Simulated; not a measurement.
## PBE against other levels and measurement: A-type hexagonal La2O3

Programs: an electronic-structure code.

Question: For which of these properties of A-type hexagonal La2O3 does PBE miss the measurement, in which direction and by how much: lattice constant a, lattice parameter c, bulk modulus, formation enthalpy?

Answer: PBE is well off the measurement for the formation enthalpy (+0.327 eV/atom, at least halved by LDA, r²SCAN).  In between, or not called against an uncorrected reference: lattice constant a (+0.18 %), lattice parameter c (+0.93 %), bulk modulus (-3.5 %).

```tsv
property	PBE	LDA	PBEsol	r²SCAN	PBE0	reference	PBE less reference
equilibrium lattice constant a (Å)	3.941	3.883	3.906	3.935	3.920	3.934*	+0.18 %
lattice parameter c (Å)	6.187	5.951	6.040	6.126	6.137	6.13*	+0.93 %
bulk modulus (GPa)	109	124	117	116	–	113*	-3.5 %
cohesive energy (eV/atom)	6.96	8.07	7.40	6.97	6.72	7.07	not scored
band gap (eV), all with SOC	3.82 (indirect)	–	–	4.21	–	–	–
electronic dielectric constant ε∞	4.77	4.90	4.89	4.45	–	–	–
static dielectric constant	30.7	24.3	26.6	26.1	–	–	–
elastic constant C11 (GPa)	196	233	216	212	216	–	–
elastic constant C33 (GPa)	129	138	133	134	139	–	–
elastic constant C44 (GPa)	55.9	70.2	64.3	63.7	63.5	–	–
Voigt–Reuss–Hill bulk modulus (GPa)	114	132	124	122	123	–	–
polycrystal shear modulus (GPa)	36.6	48.7	43.8	42.7	42.2	–	–
formation enthalpy (eV/atom)	-3.393	-3.721	-3.464	-3.682	–	-3.72*	+0.327 eV/atom
Γ–Γ gap (eV), all with SOC	4.33	–	–	4.88	–	–	–
```

Where no measured value is used, PBE differs from r²SCAN by -0.39 eV in the band gap; from r²SCAN by +7.2 % in the high-frequency dielectric constant; from r²SCAN by +17.6 % in the static dielectric constant; from PBE0 by -9.3 % in the elastic constant C11; from PBE0 by -7.2 % in the elastic constant C33; from PBE0 by -12.0 % in the elastic constant C44; from PBE0 by -7.3 % in the Voigt–Reuss–Hill bulk modulus; from PBE0 by -13.3 % in the Voigt–Reuss–Hill shear modulus; from r²SCAN by -0.55 eV in the direct gap at Γ.

A star marks values at room or unstated temperature without corrections; heat and zero-point motion as a rule enlarge cells and lower moduli and gaps.

Called well off beyond 0.150 eV/atom for the formation enthalpy (bounds picked here from the quality of each reference); against an uncorrected reference the lattice constant a is called beyond 0.5 % where a correction would as a rule widen the miss, else beyond 3 %; against an uncorrected reference the lattice parameter c is called beyond 1 % where a correction would as a rule widen the miss, else beyond 3 %; against an uncorrected reference the bulk modulus is called beyond 10 % where a correction would as a rule widen the miss, else beyond 20 %.

Not scored: cohesive energy (spin–orbit coupling left out).

Free atoms are spin-polarised, in the lowest state found; at levels without +SOC their spin–orbit coupling is left out.

Spin–orbit coupling is included in the two gap rows and left out of all others; its size isn't shown.

Differences are worked out from the printed values.

The references are measured values: lattice constant a room temperature, lattice parameter c temperature unstated, bulk modulus room temperature, cohesive energy derived from tabulated measurements, formation enthalpy room temperature.

Unless a row names a cell, each level is at its own relaxed cell.

Density-functional gaps are differences of (generalised) Kohn–Sham levels.

Caveats: the free atom's electronic state is in doubt (PBE, LDA, PBEsol, r²SCAN, PBE0). The program's density-functional and Hartree–Fock values are scalar-relativistic unless marked +SOC, with PAW data made under PBE.

References as tabulated in Santana et al. (2016), arXiv:1608.06321; Rustad et al. (2011), arXiv:1107.4261; Zhang et al. (2018), doi:10.1038/s41524-018-0065-z. Worked out here from the CRC Handbook's enthalpies at 298 K, with a Debye model for the thermal and zero-point parts: La2O3.
